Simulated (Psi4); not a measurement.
# PBE/def2-TZVPD (sweep point 4) run of C2H2 (acetylene)

Aim: the vertical singlet–triplet gap of C2H2 (acetylene) at PBE/def2-TZVPD (sweep point 4), from 2 runs. The job is set up through a Python script.

Program for the calculation: Psi4 1.11.

**What is known from experiment.**

Acetylene, $\mathrm{C_2H_2}$: the free molecule

Acetylene is a linear, centrosymmetric molecule whose carbon atoms are joined by one $\sigma$ and two $\pi$ bonds, so a single rotational constant $B$ describes its end-over-end rotation and the first electron to leave is a $\pi_u$ electron.

For $^{12}\mathrm{C_2H_2}$, $B$ is $1.158021 \pm 0.000010$ cm$^{-1}$ in the level $\nu_1+2\nu_3$ and $1.162222 \pm 0.000037$ cm$^{-1}$ in the $\Sigma_g^+$ level with one quantum in each of the five normal modes, both from double resonant absorption with cavity ring-down detection [1]. Intracavity laser absorption at 296 K gives $1.175848 \pm 0.000038$ cm$^{-1}$ in $\nu_2+2\nu_4^2+\nu_5^{-1}$ [2]. These constants belong to vibrating molecules and lie below the equilibrium value, by roughly 2% in $\nu_1+2\nu_3$, chiefly because stretching excitation lengthens the mean bonds.

Isotopic substitution lowers $B$, and bending excitation splits it into e and f components. In $\nu_1+\nu_5$ of $^{12}\mathrm{C_2HD}$ they are 0.98639 and 0.99000 cm$^{-1}$ respectively; in $\nu_1+\nu_4$ of $^{12}\mathrm{C}^{13}\mathrm{CH_2}$ they are 1.14083 and 1.14623 cm$^{-1}$ [2].

The $\nu_5$ bend appears as a Q branch at 13.69 $\mu$m in Spitzer spectra of V4334 Sgr [3]. Combination bands of $^{12}\mathrm{C_2H_2}$ are centred at $3897.43 \pm 0.02$ cm$^{-1}$ ($\nu_3+\nu_4$) and $4091.17 \pm 0.01$ cm$^{-1}$ ($\nu_1+\nu_5$), from fits to high-$J$ lines [2]. The two higher levels have term values of $9663.3385 \pm 0.0010$ cm$^{-1}$ ($\nu_1+2\nu_3$) and $9775.0018 \pm 0.0045$ cm$^{-1}$ [1]. Earlier results for $\nu_1+2\nu_3$ are higher by one to five hundredths of a cm$^{-1}$; $J$-dependent perturbations are suggested as a possible cause of the difference from an earlier fit that used more lines [1]. Anharmonicity puts each CH-stretching quantum roughly 120 cm$^{-1}$ or more below its harmonic wavenumber, so these two levels lie several hundred cm$^{-1}$ below the harmonic sums.

Removing the $\pi_u$ electron adiabatically takes $11.406 \pm 0.006$ eV by photoionization mass spectrometry, the mean of five determinations with the onset read at the steepest ascent; the uncertainty is the probable error of any one of the five, not of their mean [6]. A threshold of 11.4 eV is quoted from earlier work [5]. In a supersonic beam, mass-analyzed threshold ionization places the line from $J''=1$ to $J^+=5/2$ of the $^2\Pi_{3/2}$ ion at 91954 cm$^{-1}$ [4], also about 11.4 eV, though this is a rotational line and not the rotationless origin.

Photoelectron imaging of effusive gas at a photon energy of 21.6 eV gives broad peaks at $11.72 \pm 0.61$ eV ($X\,^2\Pi_u$), $17.09 \pm 0.45$ eV ($A\,^2\Sigma_g^+$) and $18.76 \pm 0.40$ eV ($B\,^2\Sigma_u^+$) [5]. They are band positions, not onsets.

Fragment appearance energies quoted from earlier work are 18.1 eV for $\mathrm{C_2^+ + H_2}$, 22.7 eV for $\mathrm{C_2^+ + 2H}$, 19.4 eV for $\mathrm{CH_2^+ + C}$ and 20.7 eV for $\mathrm{CH^+ + CH}$ [5]. The two $\mathrm{C_2^+}$ channels were inferred from their separation, which matches the dissociation energy of $\mathrm{H_2}$ [5]. The 16.8 eV quoted for $\mathrm{C_2H^+}$ [5] is unusual, being below the usual 17.4 eV for $\mathrm{C_2H^+ + H}$, and is a doubtful test of the C–H bond energy.

Sources

[1] "Double resonant absorption measurement of acetylene symmetric vibrational states probed with cavity ring down spectroscopy" (2016, arXiv:1607.05953)
[2] "Acetylene weak bands at 2.5 $\mu$m from intracavity Cr2+:ZnSe laser absorption observed with time-resolved Fourier transform spectroscopy" (2006, arXiv:physics/0612003)
[3] "The infrared view of dust and molecules around V4334 Sgr (Sakurai's Object): a 20-year retrospective" (2020, arXiv:2002.00907)
[4] "Infrared spectroscopy of molecular ions in selected rotational and spin-orbit states" (2017, arXiv:1705.00832)
[5] "Coincident angle-resolved state-selective photoelectron spectroscopy of acetylene molecules: a candidate system for time-resolved dynamics" (2021, arXiv:2102.10122)
[6] "Mass Spectrometric Study of Photoionization. I. Apparatus and Initial Observations on Acetylene, Acetylene-d2, Benzene, and Benzene-d6" (1964, doi:10.6028/jres.068A.040)

The runs below aren't set against these values.

## (1) The molecule

C2H2: 4 atoms, total charge 0, spin state singlet. SMILES: `C#C`. Geometry: relaxed at PBE0-D4/def2-TZVP.

Bond lengths: C1–C2 1.197 Å, C1–H3 1.065 Å, C2–H4 1.065 Å. Angles: C1–C2–H4 180.0°, C2–C1–H3 180.0°.

## (2) The energy at PBE/def2-TZVPD (sweep point 4)

The input, job.py:

```python
import psi4

psi4.set_memory('1600 MB')
psi4.set_num_threads(1)
psi4.core.set_output_file('psi4.out', False)

molecule = psi4.geometry("""
0 1
C      0.155500    -0.542100     0.200400
C     -0.155500     0.542100    -0.200400
H      0.432200    -1.506500     0.556900
H     -0.432200     1.506500    -0.556900
symmetry c1
""")

psi4.set_options({
    'basis': 'def2-TZVPD',
    'puream': True,
    'scf_type': 'pk',
    'dft_radial_points': 99,
    'dft_spherical_points': 590,
})

e_tot, wfn = psi4.energy('pbe', return_wfn=True)
print('E =', round(e_tot, 9))
```

Run with:

```bash
$ python job.py
```

psi4.out (excerpt; [...] marks lines left out):

```text
[...]
  Running in c1 symmetry.
[...]
  Nuclear repulsion =   24.845404811350292
[...]
  Multiplicity = 1
[...]
  Nalpha       = 7
  Nbeta        = 7
[...]
    Number of basis functions: 92
[...]
   @RKS iter   1:   -76.95911072089010   -2.72371e-01   8.06979e-03 DIIS/ADIIS
[...]
   @RKS iter   7:   -77.25143453094047   -5.10498e-09   1.04530e-07 DIIS
[...]
    Orbital Energies [Eh]
    ---------------------
    Doubly Occupied:
       1A     -9.891530     2A     -9.889264     3A     -0.683527
       4A     -0.514967     5A     -0.447374     6A     -0.264372
       7A     -0.264372
[...]
  @RKS Final Energy:   -77.25143453094047
   => Energetics <=
    Nuclear Repulsion Energy =             24.8454048113502921
    One-Electron Energy =                -152.1190486166896676
    Two-Electron Energy =                  61.4198419941073865
    DFT Exchange-Correlation Energy =     -11.3976327197084792
    Empirical Dispersion Energy =           0.0000000000000000
    VV10 Nonlocal Energy =                  0.0000000000000000
    Total Energy =                        -77.2514345309404717
[...]
 Multipole Moments:
 ------------------------------------------------------------------------------------
     Multipole            Electronic (a.u.)      Nuclear  (a.u.)        Total (a.u.)
 ------------------------------------------------------------------------------------
 L = 1.  Multiply by 2.5417464519 to convert [e a0] to [Debye]
 Dipole X            :         -0.0000000            0.0000000           -0.0000000
 Dipole Y            :         -0.0000000            0.0000000           -0.0000000
 Dipole Z            :          0.0000000            0.0000000            0.0000000
 Magnitude           :                                                    0.0000000
[...]
```

On the terminal:

```text
E = -77.251434531
```

Run time: 9 s. Hardware: 1 thread of Intel Xeon Platinum 8488C (Sapphire Rapids), shared host; peak memory 0.93 GiB.

## (3) The triplet

The input, calc.py:

```python
import psi4

psi4.set_memory(1600000000)
psi4.set_num_threads(1)
psi4.set_output_file('c2h2.out', False)

mol = psi4.geometry("""
0 3
C      0.155500    -0.542100     0.200400
C     -0.155500     0.542100    -0.200400
H      0.432200    -1.506500     0.556900
H     -0.432200     1.506500    -0.556900
units angstrom
symmetry c1
""")

options = {'basis': 'def2-TZVPD', 'reference': 'uks', 'puream': True, 'scf_type': 'pk', 'dft_radial_points': 99, 'dft_spherical_points': 590, 'maxiter': 150}
psi4.set_options(options)

result, w = psi4.energy('PBE', return_wfn=True)
print(f'total energy {result:.8f} hartree = {result * 27.211386:.5f} eV')
for k, v in sorted(psi4.core.scalar_variables().items()):
    print(f'{k:45s} {v:18.10f}')
```

Run with:

```bash
$ python calc.py
```

c2h2.out (excerpt; [...] marks lines left out):

```text
[...]
  Running in c1 symmetry.
[...]
  Nuclear repulsion =   24.845404811350292
[...]
  Multiplicity = 3
[...]
  Nalpha       = 8
  Nbeta        = 6
[...]
    Number of basis functions: 92
[...]
   @UKS iter   1:   -76.74689217447477   -6.01526e-02   7.55902e-03 ADIIS/DIIS
[...]
   @UKS iter   9:   -77.03998388608304   -4.03870e-08   7.12993e-07 DIIS
[...]
   @S^2 Observed:                2.005898199E+00
[...]
    Orbital Energies [Eh]
    ---------------------
    Alpha Occupied:
       1A     -9.920392     2A     -9.918097     3A     -0.743713
       4A     -0.530128     5A     -0.464613     6A     -0.338897
       7A     -0.299422     8A     -0.067001
    Alpha Virtual:
       9A     -0.031579    10A      0.001238    11A      0.010131
      12A      0.056424    13A      0.106343    14A      0.108744
      15A      0.122710    16A      0.153637    17A      0.159075
      18A      0.160274    19A      0.171567    20A      0.207126
      21A      0.211469    22A      0.243716    23A      0.266111
      24A      0.266468    25A      0.266764    26A      0.276015
[...]
  @UKS Final Energy:   -77.03998388608304
   => Energetics <=
    Nuclear Repulsion Energy =             24.8454048113502921
    One-Electron Energy =                -151.5588683019439316
    Two-Electron Energy =                  61.1059552237353216
    DFT Exchange-Correlation Energy =     -11.4324756192247214
    Empirical Dispersion Energy =           0.0000000000000000
    VV10 Nonlocal Energy =                  0.0000000000000000
    Total Energy =                        -77.0399838860830357
[...]
 Multipole Moments:
 ------------------------------------------------------------------------------------
     Multipole            Electronic (a.u.)      Nuclear  (a.u.)        Total (a.u.)
 ------------------------------------------------------------------------------------
 L = 1.  Multiply by 2.5417464519 to convert [e a0] to [Debye]
 Dipole X            :          0.0000000            0.0000000            0.0000000
 Dipole Y            :          0.0000000            0.0000000            0.0000000
 Dipole Z            :          0.0000000            0.0000000            0.0000000
 Magnitude           :                                                    0.0000000
[...]
```

Standard output:

```text
total energy -77.03998389 hartree = -2096.36474 eV
CURRENT ENERGY                                    -77.0399838861
CURRENT REFERENCE ENERGY                          -77.0399838861
DD SOLVATION ENERGY                                 0.0000000000
DFT FUNCTIONAL TOTAL ENERGY                       -77.0399838861
DFT TOTAL ENERGY                                  -77.0399838861
DFT VV10 ENERGY                                     0.0000000000
DFT XC ENERGY                                     -11.4324756192
GRID ELECTRONS ALPHA                                8.0000000008
GRID ELECTRONS BETA                                 6.0000000004
GRID ELECTRONS TOTAL                               14.0000000013
NUCLEAR REPULSION ENERGY                           24.8454048114
ONE-ELECTRON ENERGY                              -151.5588683019
PCM POLARIZATION ENERGY                             0.0000000000
PE ENERGY                                           0.0000000000
SCF ITERATION ENERGY                              -77.0399838861
SCF ITERATIONS                                      9.0000000000
SCF TOTAL ENERGY                                  -77.0399838861
TWO-ELECTRON ENERGY                                61.1059552237
XC GRID RADIAL POINTS                              99.0000000000
XC GRID SPHERICAL POINTS                          590.0000000000
XC GRID TOTAL POINTS                           226724.0000000000
```

Wall time 12 s (1 thread of Intel Xeon Platinum 8488C (Sapphire Rapids), shared host); peak memory 0.93 GiB.

## (4) Results

At PBE/def2-TZVPD (sweep point 4):

| quantity | value |
| --- | --- |
| singlet: total energy | -77.25143 Eh |
| singlet: dipole moment | 0.00 D |
| singlet: HOMO energy | -7.19 eV |
| singlet: LUMO energy | -0.29 eV |
| singlet: HOMO–LUMO gap | 6.90 eV |
| triplet: total energy | -77.03998 Eh |
| triplet: dipole moment | 0.00 D |
| triplet: HOMO energy (highest over α and β) | -1.82 eV |
| triplet: ⟨S²⟩ | 2.006 |
| vertical energy of the triplet above the singlet | 5.754 eV |

In words: At this shape the triplet lies 5.75 eV (555 kJ/mol) above the singlet.
